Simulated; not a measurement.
PbCl2 (Pnma, No. 62), treated with PBE0 (PAW).

Run with plane-wave cutoff 500 eV, 4×6×4 k mesh (along the axes of the cell as run), gaussian smearing 0.02 eV, scalar-relativistic PAW data made under PBE.

Cell (relaxed with r²SCAN):

```yaml
crystal:
  lattice:
    - [7.67300, 0.00000, 0.00000]
    - [0.00000, 4.55058, 0.00000]
    - [0.00000, 0.00000, 9.17781]
  atoms:
    - { symbol: Pb, position: [0.26320, 0.25000, 0.91011] }
    - { symbol: Pb, position: [0.73680, 0.75000, 0.08989] }
    - { symbol: Pb, position: [0.23680, 0.75000, 0.41011] }
    - { symbol: Pb, position: [0.76320, 0.25000, 0.58989] }
    - { symbol: Cl, position: [0.48323, 0.25000, 0.15781] }
    - { symbol: Cl, position: [0.51677, 0.75000, 0.84219] }
    - { symbol: Cl, position: [0.01677, 0.75000, 0.65781] }
    - { symbol: Cl, position: [0.98323, 0.25000, 0.34219] }
    - { symbol: Cl, position: [0.64207, 0.75000, 0.42193] }
    - { symbol: Cl, position: [0.35793, 0.25000, 0.57807] }
    - { symbol: Cl, position: [0.85793, 0.25000, 0.92193] }
    - { symbol: Cl, position: [0.14207, 0.75000, 0.07807] }
```

Q: What does this level give for the band gap?

A: 
band gap: 5.55 eV (on the SCF k mesh)

Measured, for comparison: band gap 4.86 eV (temperature not stated, no zero-point or thermal correction; as tabulated in Jishi et al. (2016), arXiv:1606.03425).

Note: cell and atoms aren't relaxed at this level (largest force component 0.06 eV/Å, pressure 0.3 GPa).

Spin–orbit coupling is not included; with these elements it can move the gap by several tenths of an eV or more.

Static lattice: no zero-point or thermal effects.
